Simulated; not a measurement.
# BH (triplet): trial inputs and their diagnosis

2 inputs are run for BH (triplet) as typed; the log has to tell whether the result can be used and what must change.

Method: the settings change from run to run; program: unnamed code, Gaussian basis.

8 further runs of the same task are left out: 8 set aside as unsound or not needed.

## 1. The system

The geometry is a PBE0/def2-TZVP stationary point (not a proven minimum) of the parent state, kept for this charge and spin.

2 atoms, charge 0, spin multiplicity 3.

Atoms are counted from 1 here; the program's logs count them from 0.

Bond lengths: B1–H2 1.241 Å.

## 2. Input 1

Input file in.yaml:

```yaml
crystal:
  periodic: [false, false, false]
  atoms:
    - {symbol: B, position_ang: [0.000000, 0.000000, 0.000000]}
    - {symbol: H, position_ang: [0.000000, 0.000000, 1.241044]}
basis:
  gaussian: {orbitals: cc-pVQZ}
magnetization: {spin_polarized: false, initial_magnetization: 2}
correlation: {method: fic_mrcisd_q, electrons: outside_noble_gas}
accuracy: high
```

Launch:

```bash
> dft run in.yaml --threads 1 --pin off --events-out ev --progress --plain --max-ram 2393MiB
```

What it wrote:

```text
Error: this correlation method needs an active space: name one as the reference
```

Wall time 0.03 s (1 thread of Arm Neoverse V1, shared host).

What is wrong: The run was refused. This method needs an active space and has none. Cure: add an active_space block.

## 3. Input 2

Input file in.yaml:

```yaml
crystal:
  periodic: [false, false, false]
  atoms:
    - {symbol: B, position_ang: [0.000000, 0.000000, 0.000000]}
    - {symbol: H, position_ang: [0.000000, 0.000000, 1.241044]}
basis:
  gaussian: {orbitals: aug-cc-pVTZ}
magnetization: {spin_polarized: false, initial_magnetization: 2}
correlation: {method: ccsdtq, electrons: all}
accuracy: high
scf: {omitted_lower_state_checks: [cluster_reference]}
output: {forces: true}
```

The command is unchanged.

What it wrote:

```text
Functional definition: HF
  name "HF"
  cite "Fock, Z. Phys. 61, 126 (1930) doi:10.1007/BF01340294"
  parent pbe
  exchange = exact_x
  correlation = 0
these checks for a lower state are left out or cut short: cluster_reference
887 factors; integrals over basis functions are off by at most 2.2e-9 eV
mean field evaluation 1: about -681.9599 eV, gradient 7.3e0 eV
mean field evaluation 2: about -681.9605 eV, gradient 7.3e0 eV
mean field evaluation 4: about -683.3116 eV, gradient 1.7e0 eV
mean field evaluation 8: about -683.3803 eV, gradient 2.9e-1 eV
mean field evaluation 16: about -679.3835 eV, gradient 1.0e1 eV
mean field evaluation 32: about -683.3829 eV, gradient 4.5e-4 eV
mean field -683.38285546 eV, -25.1138567247 hartree, gradient 9.5e-8 eV, S^2 2.000000; 3 other end points of the search recorded, 0 dependent functions left out
reference -683.38285546 eV, -25.1138567247 hartree; 4, 2 occupied and 65, 67 virtual orbitals, 887 factors
```

Wall time 99 s (1 thread of Arm Neoverse V1, shared host).

**Diagnosis.** The run was cut at its time limit. The job is too large for the time given. Cure: a smaller basis or space, or a lower level; a longer limit helps only where the log shows it near its end.

## 4. Summary

```
input                       level                  ended                                           cause    time
    1      'fic_mrcisd_q'/cc-pVQZ                refused  this method needs an active space and has none  0.03 s
    2  CCSDTQ on ROHF/aug-cc-pVTZ  cut at its time limit         the job is too large for the time given    99 s
```

1 refused, 1 cut at its time limit.
